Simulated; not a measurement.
# CH3B (triplet): PBE, BLYP, r2SCAN, B97M-V, PBE0, B3LYP over vertical spin and charge gaps, def2-QZVPP

How well do these functionals follow the top wave-function level for CH3B (triplet) over vertical spin and charge gaps?

Method: def2-QZVPP, all electrons in the functionals; program: unnamed code, Gaussian basis.

To be run: PBE, BLYP, r2SCAN, B97M-V, PBE0, B3LYP, at charge 0, triplet; charge 0, singlet; charge 0, quintet; charge 1, doublet; charge 1, quartet.

2 further runs of the same task are left out: 2 set aside as unsound or not needed.

**1. The geometry**

The geometry is a PBE0/def2-TZVP stationary point (not a proven minimum).

5 atoms, charge 0, spin multiplicity 3.

Atoms are counted from 1 here; the program's logs count them from 0.

Bond lengths: B1–C2 1.511 Å, B1–H3 1.194 Å, C2–H4 1.092 Å, C2–H5 1.087 Å. Angles: C2–B1–H3 128.3°, B1–C2–H4 123.5°, B1–C2–H5 123.0°, H4–C2–H5 113.6°.

No dispersion term is added; B97M-V holds VV10 nonlocal correlation. B3LYP takes the VWN-RPA correlation.

The geometry shown and the zero of energy belong to the point charge 0, triplet. The yardstick, UCCSD(T), and other wave-function levels (R restricted, U unrestricted, valence and pair active spaces) come from earlier runs.

**2. PBE, charge 0, triplet**

File in.yaml:

```yaml
crystal:
  periodic: [false, false, false]
  atoms:
    - {symbol: B, position_ang: [0.000000, -0.166725, 0.821814]}
    - {symbol: C, position_ang: [0.000000, 0.069000, -0.670687]}
    - {symbol: H, position_ang: [0.000000, 0.643783, 1.698084]}
    - {symbol: H, position_ang: [0.000000, 1.062299, -1.123373]}
    - {symbol: H, position_ang: [0.000000, -0.740028, -1.397397]}
basis:
  gaussian: {orbitals: "def2-QZVPP.json"}
magnetization: {spin_polarized: true, initial_magnetization: 2}
hamiltonian: {xc: {name: PBE}}
output: {orbitals: {seedname: orbitals}}
```

The run is started by

```
$ dft run in.yaml --threads 1 --pin off --events-out ev --progress --plain --max-ram 2393MiB
```

Log, cut to the lines that bear on the results:

```text
Functional definition: PBE
  name "PBE"
  cite "Perdew, Burke & Ernzerhof, Phys. Rev. Lett. 77, 3865 (1996) doi:10.1103/PhysRevLett.77.3865"
  parent pbe
[...]
558 factors; their error is unknown
[...]
mean field -1755.96430674 eV, -64.5304980375 hartree, gradient 2.1e-5 eV, S^2 2.003344; 0 other end points of the search recorded, 0 dependent functions left out
reference -1755.96435434 eV, -64.5304997867 hartree; 8, 6 occupied and 196, 198 virtual orbitals, 558 factors
Total energy: -1755.96435434 eV, -64.5304997867 hartree
```

Run time: 3.4 s. Hardware: 1 thread of Arm Neoverse V2, shared host; peak memory 0.27 GiB.

From the report: ⟨S²⟩ of the determinant 2.003 (pure triplet: 2.00).

**3. PBE, charge 0, singlet**

Edit in.yaml of step 2 so:

```diff
@@ -10,3 +10,3 @@
   gaussian: {orbitals: "def2-QZVPP.json"}
-magnetization: {spin_polarized: true, initial_magnetization: 2}
+magnetization: {spin_polarized: true, initial_magnetization: 0}
 hamiltonian: {xc: {name: PBE}}
```

Same command.

Log, cut to the lines that bear on the results:

```text
Functional definition: PBE
  name "PBE"
  cite "Perdew, Burke & Ernzerhof, Phys. Rev. Lett. 77, 3865 (1996) doi:10.1103/PhysRevLett.77.3865"
  parent pbe
[...]
558 factors; their error is unknown
[...]
mean field -1756.76982148 eV, -64.5601001580 hartree, gradient 5.7e-6 eV, S^2 0.000000; 7 other end points of the search recorded, 0 dependent functions left out
reference -1756.76986400 eV, -64.5601017205 hartree; 7, 7 occupied and 197, 197 virtual orbitals, 558 factors
Total energy: -1756.76986400 eV, -64.5601017205 hartree
```

Wall time 18 s (1 thread of Arm Neoverse V2, shared host); peak memory 0.34 GiB.

From the report: ⟨S²⟩ of the determinant 0.000 (pure singlet: 0.00).

From charge 0, triplet: -18.6 kcal/mol.

**4. PBE, charge 0, quintet**

Edit in.yaml of step 3 so:

```diff
@@ -10,3 +10,3 @@
   gaussian: {orbitals: "def2-QZVPP.json"}
-magnetization: {spin_polarized: true, initial_magnetization: 0}
+magnetization: {spin_polarized: true, initial_magnetization: 4}
 hamiltonian: {xc: {name: PBE}}
```

Same command.

Log, cut to the lines that bear on the results:

```text
Functional definition: PBE
  name "PBE"
  cite "Perdew, Burke & Ernzerhof, Phys. Rev. Lett. 77, 3865 (1996) doi:10.1103/PhysRevLett.77.3865"
  parent pbe
[...]
558 factors; their error is unknown
[...]
mean field -1749.32339527 eV, -64.2864490422 hartree, gradient 3.0e-5 eV, S^2 6.003990; 1 other end points of the search recorded, 0 dependent functions left out
reference -1749.32344347 eV, -64.2864508134 hartree; 9, 5 occupied and 195, 199 virtual orbitals, 558 factors
Total energy: -1749.32344347 eV, -64.2864508134 hartree
```

Run time: 7.5 s. Hardware: 1 thread of Arm Neoverse V2, shared host; peak memory 0.27 GiB.

From the report: ⟨S²⟩ of the determinant 6.004 (pure quintet: 6.00).

From charge 0, triplet: +153.1 kcal/mol.

**5. PBE, charge 1, doublet**

Edit in.yaml of step 4 so:

```diff
@@ -10,3 +10,4 @@
   gaussian: {orbitals: "def2-QZVPP.json"}
-magnetization: {spin_polarized: true, initial_magnetization: 4}
+total_charge: 1
+magnetization: {spin_polarized: true, initial_magnetization: 1}
 hamiltonian: {xc: {name: PBE}}
```

Launched as before.

Log, cut to the lines that bear on the results:

```text
Functional definition: PBE
  name "PBE"
  cite "Perdew, Burke & Ernzerhof, Phys. Rev. Lett. 77, 3865 (1996) doi:10.1103/PhysRevLett.77.3865"
  parent pbe
[...]
558 factors; their error is unknown
[...]
mean field -1747.81600157 eV, -64.2310533456 hartree, gradient 8.6e-5 eV, S^2 0.753326; 0 other end points of the search recorded, 0 dependent functions left out
reference -1747.81603928 eV, -64.2310547311 hartree; 7, 6 occupied and 197, 198 virtual orbitals, 558 factors
Total energy: -1747.81603928 eV, -64.2310547311 hartree
```

It took 4.2 s on 1 thread of Arm Neoverse V2, shared host; peak memory 0.27 GiB.

From the report: ⟨S²⟩ of the determinant 0.753 (pure doublet: 0.75).

From charge 0, triplet: +187.9 kcal/mol.

**6. PBE, charge 1, quartet**

Edit in.yaml of step 5 so:

```diff
@@ -11,3 +11,3 @@
 total_charge: 1
-magnetization: {spin_polarized: true, initial_magnetization: 1}
+magnetization: {spin_polarized: true, initial_magnetization: 3}
 hamiltonian: {xc: {name: PBE}}
```

Same command.

Log, cut to the lines that bear on the results:

```text
Functional definition: PBE
  name "PBE"
  cite "Perdew, Burke & Ernzerhof, Phys. Rev. Lett. 77, 3865 (1996) doi:10.1103/PhysRevLett.77.3865"
  parent pbe
[...]
558 factors; their error is unknown
[...]
mean field -1743.38585762 eV, -64.0682485582 hartree, gradient 2.3e-5 eV, S^2 3.752890; 1 other end points of the search recorded, 0 dependent functions left out
reference -1743.38590069 eV, -64.0682501410 hartree; 8, 5 occupied and 196, 199 virtual orbitals, 558 factors
Total energy: -1743.38590069 eV, -64.0682501410 hartree
```

It took 6.5 s on 1 thread of Arm Neoverse V2, shared host; peak memory 0.27 GiB.

From the report: ⟨S²⟩ of the determinant 3.753 (pure quartet: 3.75).

From charge 0, triplet: +290.1 kcal/mol.

**7. BLYP, charge 0, triplet**

Edit in.yaml of step 6 so:

```diff
@@ -10,5 +10,3 @@
   gaussian: {orbitals: "def2-QZVPP.json"}
-total_charge: 1
-magnetization: {spin_polarized: true, initial_magnetization: 3}
-hamiltonian: {xc: {name: PBE}}
-output: {orbitals: {seedname: orbitals}}
+magnetization: {spin_polarized: true, initial_magnetization: 2}
+hamiltonian: {xc: {name: BLYP}}
```

Same command.

Log, cut to the lines that bear on the results:

```text
Functional definition: BLYP
  name "BLYP"
  cite "Becke, Phys. Rev. A 38, 3098 (1988) doi:10.1103/PhysRevA.38.3098"
  cite "Lee, Yang & Parr, Phys. Rev. B 37, 785 (1988) doi:10.1103/PhysRevB.37.785"
[...]
558 factors; their error is unknown
[...]
mean field -1757.90535439 eV, -64.6018302228 hartree, gradient 2.4e-5 eV, S^2 2.002618; 0 other end points of the search recorded, 0 dependent functions left out
reference -1757.90566440 eV, -64.6018416156 hartree; 8, 6 occupied and 196, 198 virtual orbitals, 558 factors
Total energy: -1757.90566440 eV, -64.6018416156 hartree
```

Run time: 4.7 s. Hardware: 1 thread of Arm Neoverse V2, shared host; peak memory 0.27 GiB.

From the report: ⟨S²⟩ of the determinant 2.003 (pure triplet: 2.00).

**8. BLYP, charge 0, singlet**

Edit in.yaml of step 7 so:

```diff
@@ -10,3 +10,3 @@
   gaussian: {orbitals: "def2-QZVPP.json"}
-magnetization: {spin_polarized: true, initial_magnetization: 2}
+magnetization: {spin_polarized: true, initial_magnetization: 0}
 hamiltonian: {xc: {name: BLYP}}
```

The command is unchanged.

Log, cut to the lines that bear on the results:

```text
Functional definition: BLYP
  name "BLYP"
  cite "Becke, Phys. Rev. A 38, 3098 (1988) doi:10.1103/PhysRevA.38.3098"
  cite "Lee, Yang & Parr, Phys. Rev. B 37, 785 (1988) doi:10.1103/PhysRevB.37.785"
[...]
558 factors; their error is unknown
[...]
mean field -1758.77671230 eV, -64.6338520354 hartree, gradient 6.5e-6 eV, S^2 0.000000; 7 other end points of the search recorded, 0 dependent functions left out
reference -1758.77701531 eV, -64.6338631709 hartree; 7, 7 occupied and 197, 197 virtual orbitals, 558 factors
Total energy: -1758.77701531 eV, -64.6338631709 hartree
```

Wall time 17 s (1 thread of Arm Neoverse V2, shared host); peak memory 0.34 GiB.

From the report: ⟨S²⟩ of the determinant 0.000 (pure singlet: 0.00).

From charge 0, triplet: -20.1 kcal/mol.

**9. BLYP, charge 0, quintet**

Edit in.yaml of step 8 so:

```diff
@@ -10,3 +10,3 @@
   gaussian: {orbitals: "def2-QZVPP.json"}
-magnetization: {spin_polarized: true, initial_magnetization: 0}
+magnetization: {spin_polarized: true, initial_magnetization: 4}
 hamiltonian: {xc: {name: BLYP}}
```

The command is unchanged.

Log, cut to the lines that bear on the results:

```text
Functional definition: BLYP
  name "BLYP"
  cite "Becke, Phys. Rev. A 38, 3098 (1988) doi:10.1103/PhysRevA.38.3098"
  cite "Lee, Yang & Parr, Phys. Rev. B 37, 785 (1988) doi:10.1103/PhysRevB.37.785"
[...]
558 factors; their error is unknown
[...]
mean field -1751.01677013 eV, -64.3486794206 hartree, gradient 1.1e-5 eV, S^2 6.003850; 1 other end points of the search recorded, 0 dependent functions left out
reference -1751.01707177 eV, -64.3486905055 hartree; 9, 5 occupied and 195, 199 virtual orbitals, 558 factors
Total energy: -1751.01707177 eV, -64.3486905055 hartree
```

Run time: 7 s. Hardware: 1 thread of Arm Neoverse V2, shared host; peak memory 0.27 GiB.

From the report: ⟨S²⟩ of the determinant 6.004 (pure quintet: 6.00).

From charge 0, triplet: +158.9 kcal/mol.

**10. BLYP, charge 1, doublet**

Edit in.yaml of step 9 so:

```diff
@@ -10,3 +10,4 @@
   gaussian: {orbitals: "def2-QZVPP.json"}
-magnetization: {spin_polarized: true, initial_magnetization: 4}
+total_charge: 1
+magnetization: {spin_polarized: true, initial_magnetization: 1}
 hamiltonian: {xc: {name: BLYP}}
```

Launched as before.

Log, cut to the lines that bear on the results:

```text
Functional definition: BLYP
  name "BLYP"
  cite "Becke, Phys. Rev. A 38, 3098 (1988) doi:10.1103/PhysRevA.38.3098"
  cite "Lee, Yang & Parr, Phys. Rev. B 37, 785 (1988) doi:10.1103/PhysRevB.37.785"
[...]
558 factors; their error is unknown
[...]
mean field -1749.92677570 eV, -64.3086228640 hartree, gradient 3.2e-5 eV, S^2 0.752531; 0 other end points of the search recorded, 0 dependent functions left out
reference -1749.92704638 eV, -64.3086328113 hartree; 7, 6 occupied and 197, 198 virtual orbitals, 558 factors
Total energy: -1749.92704638 eV, -64.3086328113 hartree
```

It took 5.5 s on 1 thread of Arm Neoverse V2, shared host; peak memory 0.27 GiB.

From the report: ⟨S²⟩ of the determinant 0.753 (pure doublet: 0.75).

From charge 0, triplet: +184.0 kcal/mol.

**11. BLYP, charge 1, quartet**

Edit in.yaml of step 10 so:

```diff
@@ -11,3 +11,3 @@
 total_charge: 1
-magnetization: {spin_polarized: true, initial_magnetization: 1}
+magnetization: {spin_polarized: true, initial_magnetization: 3}
 hamiltonian: {xc: {name: BLYP}}
```

Same command.

Log, cut to the lines that bear on the results:

```text
Functional definition: BLYP
  name "BLYP"
  cite "Becke, Phys. Rev. A 38, 3098 (1988) doi:10.1103/PhysRevA.38.3098"
  cite "Lee, Yang & Parr, Phys. Rev. B 37, 785 (1988) doi:10.1103/PhysRevB.37.785"
[...]
558 factors; their error is unknown
[...]
mean field -1745.36360125 eV, -64.1409292962 hartree, gradient 2.0e-5 eV, S^2 3.753048; 1 other end points of the search recorded, 0 dependent functions left out
reference -1745.36388060 eV, -64.1409395619 hartree; 8, 5 occupied and 196, 199 virtual orbitals, 558 factors
Total energy: -1745.36388060 eV, -64.1409395619 hartree
```

Wall time 7 s (1 thread of Arm Neoverse V2, shared host); peak memory 0.27 GiB.

From the report: ⟨S²⟩ of the determinant 3.753 (pure quartet: 3.75).

From charge 0, triplet: +289.2 kcal/mol.

**12. r2SCAN, charge 0, triplet**

Edit in.yaml of step 11 so:

```diff
@@ -10,4 +10,3 @@
   gaussian: {orbitals: "def2-QZVPP.json"}
-total_charge: 1
-magnetization: {spin_polarized: true, initial_magnetization: 3}
-hamiltonian: {xc: {name: BLYP}}
+magnetization: {spin_polarized: true, initial_magnetization: 2}
+hamiltonian: {xc: {name: r2SCAN}}
```

Launched as before.

Log, cut to the lines that bear on the results:

```text
Functional definition: r2SCAN
  name "r2SCAN"
  cite "Furness, Kaplan, Ning, Perdew & Sun, J. Phys. Chem. Lett. 11, 8208 (2020) doi:10.1021/acs.jpclett.0c02405"
  cite "Furness, Kaplan, Ning, Perdew & Sun, J. Phys. Chem. Lett. 11, 9248 (2020) doi:10.1021/acs.jpclett.0c03077"
  parent r2scan
[...]
558 factors; their error is unknown
[...]
mean field -1757.73151838 eV, -64.5954418674 hartree, gradient 7.8e-5 eV, S^2 2.006223; 0 other end points of the search recorded, 0 dependent functions left out
reference -1757.73153680 eV, -64.5954425441 hartree; 8, 6 occupied and 196, 198 virtual orbitals, 558 factors
Total energy: -1757.73153680 eV, -64.5954425441 hartree
```

Wall time 7.5 s (1 thread of Arm Neoverse V2, shared host); peak memory 0.31 GiB.

From the report: ⟨S²⟩ of the determinant 2.006 (pure triplet: 2.00).

**13. r2SCAN, charge 0, singlet**

Edit in.yaml of step 12 so:

```diff
@@ -10,3 +10,3 @@
   gaussian: {orbitals: "def2-QZVPP.json"}
-magnetization: {spin_polarized: true, initial_magnetization: 2}
+magnetization: {spin_polarized: true, initial_magnetization: 0}
 hamiltonian: {xc: {name: r2SCAN}}
```

Same command.

Log, cut to the lines that bear on the results:

```text
Functional definition: r2SCAN
  name "r2SCAN"
  cite "Furness, Kaplan, Ning, Perdew & Sun, J. Phys. Chem. Lett. 11, 8208 (2020) doi:10.1021/acs.jpclett.0c02405"
  cite "Furness, Kaplan, Ning, Perdew & Sun, J. Phys. Chem. Lett. 11, 9248 (2020) doi:10.1021/acs.jpclett.0c03077"
  parent r2scan
[...]
558 factors; their error is unknown
[...]
mean field -1758.21648197 eV, -64.6132639506 hartree, gradient 2.1e-5 eV, S^2 0.146026; 8 other end points of the search recorded, 0 dependent functions left out
reference -1758.21649929 eV, -64.6132645871 hartree; 7, 7 occupied and 197, 197 virtual orbitals, 558 factors
Total energy: -1758.21649929 eV, -64.6132645871 hartree
```

It took 31 s on 1 thread of Arm Neoverse V2, shared host; peak memory 0.39 GiB.

From the report: ⟨S²⟩ of the determinant 0.146 (pure singlet: 0.00).

From charge 0, triplet: -11.2 kcal/mol.

**14. r2SCAN, charge 0, quintet**

Edit in.yaml of step 13 so:

```diff
@@ -10,3 +10,3 @@
   gaussian: {orbitals: "def2-QZVPP.json"}
-magnetization: {spin_polarized: true, initial_magnetization: 0}
+magnetization: {spin_polarized: true, initial_magnetization: 4}
 hamiltonian: {xc: {name: r2SCAN}}
```

Same command.

Log, cut to the lines that bear on the results:

```text
Functional definition: r2SCAN
  name "r2SCAN"
  cite "Furness, Kaplan, Ning, Perdew & Sun, J. Phys. Chem. Lett. 11, 8208 (2020) doi:10.1021/acs.jpclett.0c02405"
  cite "Furness, Kaplan, Ning, Perdew & Sun, J. Phys. Chem. Lett. 11, 9248 (2020) doi:10.1021/acs.jpclett.0c03077"
  parent r2scan
[...]
558 factors; their error is unknown
[...]
mean field -1751.11688236 eV, -64.3523584771 hartree, gradient 7.9e-5 eV, S^2 6.008100; 0 other end points of the search recorded, 0 dependent functions left out
reference -1751.11690177 eV, -64.3523591904 hartree; 9, 5 occupied and 195, 199 virtual orbitals, 558 factors
Total energy: -1751.11690177 eV, -64.3523591904 hartree
```

Wall time 8 s (1 thread of Arm Neoverse V2, shared host); peak memory 0.31 GiB.

From the report: ⟨S²⟩ of the determinant 6.008 (pure quintet: 6.00).

From charge 0, triplet: +152.5 kcal/mol.

**15. r2SCAN, charge 1, doublet**

Edit in.yaml of step 14 so:

```diff
@@ -10,3 +10,4 @@
   gaussian: {orbitals: "def2-QZVPP.json"}
-magnetization: {spin_polarized: true, initial_magnetization: 4}
+total_charge: 1
+magnetization: {spin_polarized: true, initial_magnetization: 1}
 hamiltonian: {xc: {name: r2SCAN}}
```

Launched as before.

Log, cut to the lines that bear on the results:

```text
Functional definition: r2SCAN
  name "r2SCAN"
  cite "Furness, Kaplan, Ning, Perdew & Sun, J. Phys. Chem. Lett. 11, 8208 (2020) doi:10.1021/acs.jpclett.0c02405"
  cite "Furness, Kaplan, Ning, Perdew & Sun, J. Phys. Chem. Lett. 11, 9248 (2020) doi:10.1021/acs.jpclett.0c03077"
  parent r2scan
[...]
558 factors; their error is unknown
[...]
mean field -1749.45768396 eV, -64.2913840605 hartree, gradient 6.0e-5 eV, S^2 0.756540; 0 other end points of the search recorded, 0 dependent functions left out
reference -1749.45769674 eV, -64.2913845302 hartree; 7, 6 occupied and 197, 198 virtual orbitals, 558 factors
Total energy: -1749.45769674 eV, -64.2913845302 hartree
```

Run time: 8 s. Hardware: 1 thread of Arm Neoverse V2, shared host; peak memory 0.31 GiB.

From the report: ⟨S²⟩ of the determinant 0.757 (pure doublet: 0.75).

From charge 0, triplet: +190.8 kcal/mol.

**16. r2SCAN, charge 1, quartet**

Edit in.yaml of step 15 so:

```diff
@@ -11,3 +11,3 @@
 total_charge: 1
-magnetization: {spin_polarized: true, initial_magnetization: 1}
+magnetization: {spin_polarized: true, initial_magnetization: 3}
 hamiltonian: {xc: {name: r2SCAN}}
```

Same command.

Log, cut to the lines that bear on the results:

```text
Functional definition: r2SCAN
  name "r2SCAN"
  cite "Furness, Kaplan, Ning, Perdew & Sun, J. Phys. Chem. Lett. 11, 8208 (2020) doi:10.1021/acs.jpclett.0c02405"
  cite "Furness, Kaplan, Ning, Perdew & Sun, J. Phys. Chem. Lett. 11, 9248 (2020) doi:10.1021/acs.jpclett.0c03077"
  parent r2scan
[...]
558 factors; their error is unknown
[...]
mean field -1745.09835386 eV, -64.1311816343 hartree, gradient 4.8e-5 eV, S^2 3.756626; 1 other end points of the search recorded, 0 dependent functions left out
reference -1745.09836806 eV, -64.1311821562 hartree; 8, 5 occupied and 196, 199 virtual orbitals, 558 factors
Total energy: -1745.09836806 eV, -64.1311821562 hartree
```

It took 12 s on 1 thread of Arm Neoverse V2, shared host; peak memory 0.31 GiB.

From the report: ⟨S²⟩ of the determinant 3.757 (pure quartet: 3.75).

From charge 0, triplet: +291.3 kcal/mol.

**17. B97M-V, charge 0, triplet**

Edit in.yaml of step 16 so:

```diff
@@ -10,4 +10,3 @@
   gaussian: {orbitals: "def2-QZVPP.json"}
-total_charge: 1
-magnetization: {spin_polarized: true, initial_magnetization: 3}
-hamiltonian: {xc: {name: r2SCAN}}
+magnetization: {spin_polarized: true, initial_magnetization: 2}
+hamiltonian: {xc: {name: B97M-V}}
```

Launched as before.

Log, cut to the lines that bear on the results:

```text
Functional definition: B97M-V
  name "B97M-V"
  cite "Mardirossian & Head-Gordon, J. Chem. Phys. 142, 074111 (2015) doi:10.1063/1.4907719"
  cite "Becke, J. Chem. Phys. 107, 8554 (1997) doi:10.1063/1.475007"
  cite "Vydrov & Van Voorhis, J. Chem. Phys. 133, 244103 (2010) doi:10.1063/1.3521275"
  # Of w^i u^j: cxij and so on, Table III.
[...]
  gx(w, u) = cx00 + cx01*u + cx02*u^2 + (cx10 + cx11*u)*w
[...]
  gos(w, u) = cos00 + cos01*u + cos03*u^3 + cos10*w + cos32*w^3*u^2
[...]
      + integral(e_c_pw_mod_opposite_spin*gos(b97_w_opposite, b97_u_opposite)) + vv10(b, c)
558 factors; their error is unknown
[...]
mean field -1759.12744220 eV, -64.6467411213 hartree, gradient 7.2e-6 eV, S^2 2.004969; 0 other end points of the search recorded, 0 dependent functions left out
reference -1759.12751010 eV, -64.6467436167 hartree; 8, 6 occupied and 196, 198 virtual orbitals, 558 factors
Total energy: -1759.12751010 eV, -64.6467436167 hartree
```

It took 13 s on 1 thread of Arm Neoverse V2, shared host; peak memory 0.35 GiB.

From the report: ⟨S²⟩ of the determinant 2.005 (pure triplet: 2.00).

**18. B97M-V, charge 0, singlet**

Edit in.yaml of step 17 so:

```diff
@@ -10,3 +10,3 @@
   gaussian: {orbitals: "def2-QZVPP.json"}
-magnetization: {spin_polarized: true, initial_magnetization: 2}
+magnetization: {spin_polarized: true, initial_magnetization: 0}
 hamiltonian: {xc: {name: B97M-V}}
```

Launched as before.

Log, cut to the lines that bear on the results:

```text
Functional definition: B97M-V
  name "B97M-V"
  cite "Mardirossian & Head-Gordon, J. Chem. Phys. 142, 074111 (2015) doi:10.1063/1.4907719"
  cite "Becke, J. Chem. Phys. 107, 8554 (1997) doi:10.1063/1.475007"
  cite "Vydrov & Van Voorhis, J. Chem. Phys. 133, 244103 (2010) doi:10.1063/1.3521275"
  # Of w^i u^j: cxij and so on, Table III.
[...]
  gx(w, u) = cx00 + cx01*u + cx02*u^2 + (cx10 + cx11*u)*w
[...]
  gos(w, u) = cos00 + cos01*u + cos03*u^3 + cos10*w + cos32*w^3*u^2
[...]
      + integral(e_c_pw_mod_opposite_spin*gos(b97_w_opposite, b97_u_opposite)) + vv10(b, c)
558 factors; their error is unknown
[...]
mean field -1759.84942619 eV, -64.6732735436 hartree, gradient 5.6e-6 eV, S^2 0.000000; 4 other end points of the search recorded, 0 dependent functions left out
reference -1759.84948775 eV, -64.6732758060 hartree; 7, 7 occupied and 197, 197 virtual orbitals, 558 factors
Total energy: -1759.84948775 eV, -64.6732758060 hartree
```

Run time: 38 s. Hardware: 1 thread of Arm Neoverse V2, shared host; peak memory 0.45 GiB.

From the report: ⟨S²⟩ of the determinant 0.000 (pure singlet: 0.00).

From charge 0, triplet: -16.6 kcal/mol.

(Part 1 of 2 ends here.)
